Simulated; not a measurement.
FePt (L1₀ or tetragonal B2, space group No. 123), PBEsol (plane waves, PAW), all energies at zero smearing, with the estimated change up to a 700 eV cutoff added, with one set of potentials and settings (totals compare only within such a set). Cell of 2 atoms (1 Fe, 1 Pt): -16833.077 eV.

```json
[
 {"element": "Fe", "reference phase": "Im-3m, 1 atoms in the cell, spin-polarised", "E (eV/atom)": "-4448.8520"},
 {"element": "Pt", "reference phase": "Fm-3m, 1 atoms in the cell", "E (eV/atom)": "-12383.8180"}
]
```

Formation energy per atom, worked out: (-16833.077 − 1×(-4448.8520) − 1×(-12383.8180))/2 = -0.203 eV/atom (-20 kJ per mol of atoms), at 0 K, without zero-point energy or fitted corrections.

Measured, for comparison: ΔH_f (eV/atom) -0.24 [room temperature; 298 K; as given in Amanda Wang, Ryan Kingsbury, Matthew McDermott et al., Scientific Reports (2021), doi:10.1038/s41598-021-94550-5] against -0.20. The calculation is for a static lattice.

Space group P4/mmm (L1₀ or tetragonal B2). Symmetry was held in the PBEsol relaxation. Spin order of the final state: ferromagnetic, chosen from 5 collinear starts compared on coarse meshes (ties went to the first, and starts can fall back to one state), not a proven ground state. Textbook magnetic order: ferromagnetic. The references are the lowest solids computed at this level, not always the standard phases. Scalar-relativistic: spin–orbit coupling is off unless named, which matters more the heavier the elements.

Potentials: the later of the program's two PAW sets.
